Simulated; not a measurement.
With plane-wave PAW r²SCAN+D4, Au in the fcc (Cu type) structure (Fm-3m) relaxes to a = 4.109 Å. Au has 12 nearest neighbours from 2.91 Å (cuboctahedral).

Electronic character: metallic (no gap).

Measured, for comparison: a (Å) 4.062 [static lattice; 0 K; as given in Daniel Mejia-Rodriguez, S. B. Trickey, Physical review. B. (2018), arXiv:1807.09216] against 4.109. The calculation is for a static lattice.

The cell was relaxed with r²SCAN+D4 under the symmetry of its start. The pairwise dispersion correction was not fitted to metals. Scalar-relativistic: spin–orbit coupling is off unless named, which matters more the heavier the elements.

Potentials: the later of the program's two PAW sets.
